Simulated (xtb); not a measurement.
xtb input (GFN2-xTB):

```bash
xtb mol.xyz --gfn 2 --ohess tight --chrg -1 --uhf 0
```
mol.xyz:
```
4

C     -0.00754697     0.21956765    -0.83024135
C     -0.00311997     0.27065639     0.48154787
H      0.02286543    -0.67815123    -1.34790080
O      0.01924305     0.19607117     1.68804121
```

Output:

```
           -------------------------------------------------
          |                Calculation Setup                |
           -------------------------------------------------

           -------------------------------------------------
          |                 G F N 2 - x T B                 |
           -------------------------------------------------

        Reference                      10.1021/acs.jctc.8b01176
      * Hamiltonian:
        H0-scaling (s, p, d)           1.850000    2.230000    2.230000
        zeta-weighting                 0.500000
      * Dispersion:
        s8                             2.700000
        a1                             0.520000
        a2                             5.000000
        s9                             5.000000
      * Repulsion:
        kExp                           1.500000    1.000000
        rExp                           1.000000
      * Coulomb:
        alpha                          2.000000
        third order                    shell-resolved
        anisotropic                    true
        a3                             3.000000
        a5                             4.000000
        cn-shift                       1.200000
        cn-exp                         4.000000
        max-rad                        5.000000

          ...................................................
          :                      SETUP                      :
          :.................................................:
          :  # basis functions                  13          :
          :  # atomic orbitals                  13          :
          :  # shells                            7          :
          :  # electrons                        16          :
          :  max. iterations                   250          :
          :  Hamiltonian                  GFN2-xTB          :
          :  restarted?                      false          :
          :  GBSA solvation                  false          :
          :  PC potential                    false          :
          :  electronic temp.          300.0000000     K    :
          :  accuracy                    1.0000000          :
          :  -> integral cutoff          0.2500000E+02      :
          :  -> integral neglect         0.1000000E-07      :
          :  -> SCF convergence          0.1000000E-05 Eh   :
          :  -> wf. convergence          0.1000000E-03 e    :
          :  Broyden damping             0.4000000          :
          :  net charge                         -1          :
          :  unpaired electrons                  0          :
          ...................................................

 iter      E             dE          RMSdq      gap      omega  full diag
   1     -8.9599835 -0.895998E+01  0.894E+00    4.89       0.0  T
   2     -8.8802844  0.796991E-01  0.768E+00    3.71       1.0  T
   3     -9.0264765 -0.146192E+00  0.422E+00    4.41       1.0  T
   4     -9.0605292 -0.340527E-01  0.111E+00    4.03       1.0  T
   5     -9.0611219 -0.592720E-03  0.242E-01    3.99       1.0  T
   6     -9.0612114 -0.894890E-04  0.901E-02    4.01       1.0  T
[...]
molecular dipole:
                 x           y           z       tot (Debye)
 q only:        0.018      -0.407      -1.239
   full:        0.049      -0.607      -1.408       3.899
molecular quadrupole (traceless):
                xx          xy          yy          xz          yz          zz
 q only:        4.309       0.026       3.614       0.063      -2.744      -7.923
  q+dip:        3.399      -0.001       2.973      -0.005      -1.944      -6.372
   full:        4.146       0.004       3.630      -0.019      -2.266      -7.776

           -------------------------------------------------
          |                Geometry Summary                 |
           -------------------------------------------------

      molecular mass/u    :       41.0288175
   center of mass at/Å    :       -0.0051695       0.1811202       0.5917861
  moments of inertia/u·Å² :        0.2703880E+00   0.4662763E+02   0.4689802E+02
rotational constants/cm⁻¹ :        0.6234607E+02   0.3615374E+00   0.3594530E+00

 * 1 selected distances

     #   Z          #   Z                                           value/Å
     1   6 C        2   6 C                                       1.2238201 (max)

 * 1 distinct bonds (by element types)

   Z      Z             #   av. dist./Å        max./Å        min./Å
   6 C    6 C           1     1.2238201     1.2238201     1.2238201

           -------------------------------------------------
          |               Frequency Printout                |
           -------------------------------------------------
 projected vibrational frequencies (cm⁻¹)
eigval :       -0.00    -0.00    -0.00    -0.00     0.00     0.00
eigval :      394.00   554.42   568.86  1258.26  2299.03  3212.47
 reduced masses (amu)
   1: 14.92   2: 14.71   3: 10.86   4:  7.39   5: 11.97   6: 13.40   7: 10.50   8:  6.97
   9:  4.63  10: 13.78  11: 11.53  12:  2.42
 IR intensities (km·mol⁻¹)
   1: 13.09   2: 26.23   3: 11.33   4: 14.22   5: 30.01   6: 24.12   7: 61.25   8:  8.10
   9: 30.42  10:120.23  11:896.66  12: 87.25
 Raman intensities (Ä⁴*amu⁻¹)
   1:  0.00   2:  0.00   3:  0.00   4:  0.00   5:  0.00   6:  0.00   7:  0.00   8:  0.00
   9:  0.00  10:  0.00  11:  0.00  12:  0.00
 output can be read by thermo (or use thermo option).
 writing <g98.out> molden fake output.
 recommended (thermochemical) frequency scaling factor: 1.0
           -------------------------------------------------
          |             Thermodynamic Functions             |
           -------------------------------------------------

cs  symmetry found (for desy threshold:  0.10E+00) used in thermo

          ...................................................
          :                      SETUP                      :
          :.................................................:
          :  # frequencies                           6      :
          :  # imaginary freq.                       0      :
          :  linear?                             false      :
          :  only rotor calc.                    false      :
          :  symmetry                               cs      :
          :  rotational number                       1      :
          :  scaling factor                  1.0000000      :
          :  rotor cutoff                   50.0000000 cm⁻¹ :
          :  imag. cutoff                  -20.0000000 cm⁻¹ :
          :.................................................:

    mode    ω/cm⁻¹     T·S(HO)/kcal·mol⁻¹    T·S(FR)/kcal·mol⁻¹   T·S(vib)
   ------------------------------------------------------------------------
   ------------------------------------------------------------------------

   temp. (K)  partition function   enthalpy   heat capacity  entropy
                                   cal/mol     cal/K/mol   cal/K/mol   J/K/mol
 298.15  VIB   1.35                  435.161      3.885      2.060
Note: The following floating-point exceptions are signalling: IEEE_DENORMAL
normal termination of xtb
         ROT  0.186E+04              888.752      2.981     17.939
         INT  0.251E+04             1323.913      6.866     19.999
         TR   0.254E+27             1481.254      4.968     37.046
         TOT                        2805.1671    11.8342    57.0442   238.6731

       T/K    H(0)-H(T)+PV         H(T)/Eh          T*S/Eh         G(T)/Eh
   ------------------------------------------------------------------------
    298.15    0.447032E-02    0.233496E-01    0.271036E-01   -0.375399E-02
   ------------------------------------------------------------------------

         :::::::::::::::::::::::::::::::::::::::::::::::::::::
         ::                  THERMODYNAMIC                  ::
         :::::::::::::::::::::::::::::::::::::::::::::::::::::
         :: total free energy          -8.973105927025 Eh   ::
         ::.................................................::
         :: total energy               -8.969351937044 Eh   ::
         :: zero point energy           0.018879255002 Eh   ::
         :: G(RRHO) w/o ZPVE           -0.022633244983 Eh   ::
         :: G(RRHO) contrib.           -0.003753989981 Eh   ::
         :::::::::::::::::::::::::::::::::::::::::::::::::::::

optimized geometry written to: xtbopt.xyz

           -------------------------------------------------
          | TOTAL ENERGY               -8.969351937044 Eh   |
          | TOTAL ENTHALPY             -8.946002363695 Eh   |
          | TOTAL FREE ENERGY          -8.973105927025 Eh   |
          | GRADIENT NORM               0.000203508604 Eh/α |
          | HOMO-LUMO GAP               5.896588745014 eV   |
           -------------------------------------------------

------------------------------------------------------------------------
------------------------------------------------------------------------
 total:
 SCF:
 ANC optimizer:
 analytical hessian:
```

It need not be the lowest isomer of its formula. Whether it binds its extra electron was not tested at this geometry.
